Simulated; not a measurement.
With the unnamed program at the PBEsol level (PAW), SiC in the 4H polytype structure (P6_3mc) relaxes to a = 3.078 Å, c = 10.076 Å. Si on 2a has 4 nearest neighbours from 1.88 Å (tetrahedral); Si on 2b has 4 nearest neighbours from 1.89 Å (tetrahedral); C on 2a has 4 nearest neighbours from 1.89 Å (tetrahedral); C on 2b has 4 nearest neighbours from 1.88 Å (tetrahedral). Its formation energy from the elements is -0.26 eV/atom, with no fitted shifts.

The Kohn–Sham gap is 2.12 eV (indirect). The valence maximum lies at Γ and the conduction minimum at M (3 equivalent valleys). The screened hybrid HSE06 puts the gap at 3.14 eV. The electron mass is 0.28, 0.31, 0.56 mₑ (principal values).

The bulk modulus is 222 GPa. The relaxed-ion elastic constants in GPa are C11 = 496, C12 = 114, C13 = 58.4, C33 = 545, C44 = 157. The elastic constants imply a Debye temperature near 1140 K. Perturbation theory gives ε∞ = 7.09 (xx = yy), 7.40 (zz). Born charges are Si +2.68 to +2.78, C -2.73 e.

Measured, for comparison: gap (eV) 3.26 [temperature not stated; as given in Daiki Deguchi, Kazunori Sato, Hiori Kino et al., Japanese Journal of Applied Physics (2016), arXiv:1512.06930] against 2.12; HSE06 3.14. The calculation is for a static lattice.

The cell was relaxed with PBEsol under the symmetry of its start. The references are the lowest solids computed at this level, not always the standard phases.

Potentials: the later of the program's two PAW sets.
